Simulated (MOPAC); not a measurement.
MOPAC input (PM7):

```
PM7 FORCE THERMO(298,298) PRECISE LET CHARGE=-1 GEO-OK AUX(PRECISION=9) THREADS=1
NO2

O     1.06108274 1   -0.17957492 1    0.05467451 1
N    -0.00634820 1    0.44334404 1    0.00982087 1
O    -1.05554354 1   -0.20727165 1   -0.06324386 1
```

Output:

```
 *******************************************************************************
 **                                                                           **
 **                              MOPAC v23.2.5                                **
 **                                                                           **
 *******************************************************************************
 ** MOPAC's Digital Object Identifier: https://doi.org/10.5281/zenodo.6511958 **
 **                                                                           **
 ** Please cite the open-source release paper for use of this MOPAC version:  **
 ** J. E. Moussa and J. J. P. Stewart (2026)                                  **
 ** MOPAC: An open-source semiempirical molecular orbital program             **
 ** J. Open Source Softw., 11(119), 8025, https://doi.org/10.21105/joss.08025 **
 *******************************************************************************

                              PM7 CALCULATION RESULTS

 *******************************************************************************
 *  PM7        - The PM7 Hamiltonian to be used
 *  GEO-OK     - OVERRIDE INTERATOMIC DISTANCE AND OTHER SAFETY CHECKS
 *
 *
 *
 *                 CHARGE ON SYSTEM = -1
 *
 *
 *
 *  LET        - OVERRIDE SOME SAFETY CHECKS
 *  PRECISE    - TIGHTER CRITERIA TO BE USED
 *  FORCE      - FORCE CALCULATION SPECIFIED
 *  AUX        - OUTPUT AUXILIARY INFORMATION
 *  THERMO     - THERMODYNAMIC QUANTITIES TO BE CALCULATED
 *******************************************************************************
PM7 FORCE THERMO(298,298) PRECISE LET CHARGE=-1 GEO-OK AUX(PRECISION=9) THREADS=1
 NO2

   ATOM   CHEMICAL          X               Y               Z
  NUMBER   SYMBOL      (ANGSTROMS)     (ANGSTROMS)     (ANGSTROMS)

     1       O          1.06108274  *  -0.17957492  *   0.05467451  *
     2       N         -0.00634820  *   0.44334404  *   0.00982087  *
     3       O         -1.05554354  *  -0.20727165  *  -0.06324386  *

          CARTESIAN COORDINATES

    NO.       ATOM           X           Y           Z

     1         O          1.0611     -0.1796      0.0547
     2         N         -0.0063      0.4433      0.0098
     3         O         -1.0555     -0.2073     -0.0632

 General Reference for PM7:
 "Optimization of Parameters for Semiempirical Methods VI: More Modifications to the
 NDDO Approximations and Re-optimization of Parameters", J. J. P. Stewart, J. Mol. Mod., 1:32, 19 (2013)
 https://link.springer.com/article/10.1007/s00894-012-1667-x

           Empirical Formula: N O2  =     3 atoms

      MOLECULAR POINT GROUP   :   C2v

      RHF CALCULATION, NO. OF DOUBLY OCCUPIED LEVELS = 9

          HEAT OF FORMATION =     -54.367462 KCALS/MOLE

          CARTESIAN COORDINATE DERIVATIVES

   NUMBER  ATOM         X            Y            Z

     1       O      0.000728    -0.000391    -0.000000
     2       N     -0.001080     0.000565     0.000000
     3       O      0.000352    -0.000174    -0.000000

 DIPOLE           X         Y         Z       TOTAL
 POINT-CHG.    -4.031    -3.177     0.000     5.133
 HYBRID        -0.538     0.895    -0.000     1.044
 SUM           -4.569    -2.282     0.000     5.107

          GRADIENT NORM =   0.00152

          MOLECULAR WEIGHT =   46.01

          ROTATIONAL CONSTANTS IN CM(-1)

          A =    4.26454935   B =    0.46882902   C =    0.42239270

           PRINCIPAL MOMENTS OF INERTIA IN UNITS OF 10**(-40)*GRAM-CM**2

          A =        6.5641   B =       59.7078   C =       66.2719

          ORIENTATION OF MOLECULE IN FORCE CALCULATION

    NO.       ATOM         X         Y         Z

     1          O      -1.0085   -0.3798    0.0000
     2          N       0.2282   -0.3798    0.0000
     3          O       0.8087    0.7122   -0.0000

    FIRST DERIVATIVES WILL BE USED IN THE CALCULATION OF SECOND DERIVATIVES

    FOR POINT-GROUP C2v  THERE ARE   4 UNIQUE SYMMETRY FUNCTIONS.


(To convert to Hartree/Bohr^2, multiply by (10^(-21) x N x a0^2)/(4.184 x 627.51) =  0.0642)

           FORCE MATRIX IN MILLIDYNES/ANGSTROM

                  O  1       N  2       O  3
 ------------------------------------------
     O    1  11.620472
     N    2   9.906419  15.803159
     O    3   2.918905   9.906371  11.620472

          HEAT OF FORMATION =     -54.367462 KCALS/MOLE

          ZERO POINT ENERGY       5.474 KCAL/MOL

           NORMAL COORDINATE ANALYSIS (Total motion = 1 Angstrom)

   Root No.       1         2         3

                 1 A1      2 A1      1 B2

                 726.5    1499.3    1603.6

           1   -0.1803    0.3121   -0.2526
           2   -0.2794   -0.0043   -0.0000
           3    0.0000    0.0000    0.0000
           4   -0.1725   -0.1935    0.4240
           5    0.2871    0.3220    0.2548
           6   -0.0000   -0.0000   -0.0000
           7    0.3313   -0.1427   -0.1186
           8    0.0280   -0.2776   -0.2231
           9   -0.0000    0.0000    0.0000

           MASS-WEIGHTED COORDINATE ANALYSIS (NORMAL COORDINATES)

   Root No.       1         2         3

                 1 A1      2 A1      1 B2

                 726.5    1499.3    1603.6

           1   -0.3190    0.5531   -0.4321
           2   -0.4944   -0.0076   -0.0000
           3    0.0000    0.0000    0.0000
           4   -0.2856   -0.3208    0.6785
           5    0.4754    0.5339    0.4077
           6   -0.0000   -0.0000   -0.0000
           7    0.5863   -0.2529   -0.2028
           8    0.0496   -0.4920   -0.3815
           9   -0.0000    0.0000    0.0000

          DESCRIPTION OF VIBRATIONS

 VIBRATION          1    1A1         ATOM PAIR     ENERGY CONTRIBUTION    RADIAL
 FREQUENCY           726.46         O 1 -- O 3         +43.3% ( 99.4%)    100.0%
 TRANSITION DIPOLE   1.3047         O 1 -- N 2         +28.4% ( 80.4%)      0.1%
 TRAVEL (Ang.)       0.1341         N 2 -- O 3         +28.4% ( 80.4%)      0.1%
 REDUCED MASS        5.1606
 EFFECTIVE MASS     15.4061
 FORCE CONSTANT      1.6046

 VIBRATION          2    2A1         ATOM PAIR     ENERGY CONTRIBUTION    RADIAL
 FREQUENCY          1499.26         O 1 -- N 2         +36.7% ( 74.4%)     72.3%
 TRANSITION DIPOLE   1.0782         N 2 -- O 3         +36.7% ( 74.4%)     72.3%
 TRAVEL (Ang.)       0.0939         O 1 -- O 3         +26.7% ( 63.4%)    100.0%
 REDUCED MASS        5.1048
 EFFECTIVE MASS     15.2124
 FORCE CONSTANT      6.7606

 VIBRATION          3    1B2         ATOM PAIR     ENERGY CONTRIBUTION    RADIAL
 FREQUENCY          1603.61         N 2 -- O 3         +45.6% ( 84.6%)     88.1%
 TRANSITION DIPOLE   8.6020         O 1 -- N 2         +45.6% ( 84.6%)     88.1%
 TRAVEL (Ang.)       0.0797         O 1 -- O 3          +8.9% ( 37.3%)      0.0%
 REDUCED MASS        6.6154
 EFFECTIVE MASS     14.7352
 FORCE CONSTANT     10.0231

      SYMMETRY NUMBER FOR POINT-GROUP C2v =  2

          SYSTEM IS A GROUND STATE

 NO2

          MOLECULE IS NOT LINEAR

          THERE ARE  3 GENUINE VIBRATIONS IN THIS SYSTEM
          THIS THERMODYNAMICS CALCULATION IS LIMITED TO
          MOLECULES WHICH HAVE NO INTERNAL ROTATIONS

                    CALCULATED THERMODYNAMIC PROPERTIES
                                          *
   TEMP. (K)   PARTITION FUNCTION   H.O.F.    ENTHALPY  HEAT CAPACITY ENTROPY
                                   KCAL/MOL   CAL/MOLE    CAL/K/MOL  CAL/K/MOL

 298.00  VIB.     0.1032D+01                    69.2526     0.9054     0.2952
         ROT.     0.2875D+04                   888.2803     2.9808    18.8062
         INT.     0.2967D+04                   957.5329     3.8862    19.1014
         TRA.     0.3017D+27                  1480.4672     4.9680    37.4014
         TOT.                      -54.367    2438.0001     8.8542    56.5028

   *: NOTE: HEATS OF FORMATION ARE RELATIVE TO THE
            ELEMENTS IN THEIR STANDARD STATE AT 298K
              (=  Standard Enthalpy of Formation).

            Hvib:  Zero-point energy is not included.
                   frequencies of less than zero cm-1 are not included.
            Hrot = (3/2)RT
            Htra = (3/2)RT + pV = (5/2)RT

            Heat capacity is Cp, not Cv

          For more information, see: HTTP://OpenMOPAC.net/Manual/thermochemistry.html

           FORCE CONSTANT IN CARTESIAN COORDINATES (Millidynes/A)

    ATOM   CHEMICAL       X               Y               Z
   NUMBER   SYMBOL  FORCE CONSTANT  FORCE CONSTANT  FORCE CONSTANT

      1       O       11.514262        1.217978       -0.001146
      2       N       12.035659        9.800015       -0.003074
      3       O        4.063515        8.668725       -0.001146

 **********************
 *                    *
 * JOB ENDED NORMALLY *
 *                    *
 **********************

 == MOPAC DONE ==
```

The dipole moment of an ion depends on the origin.
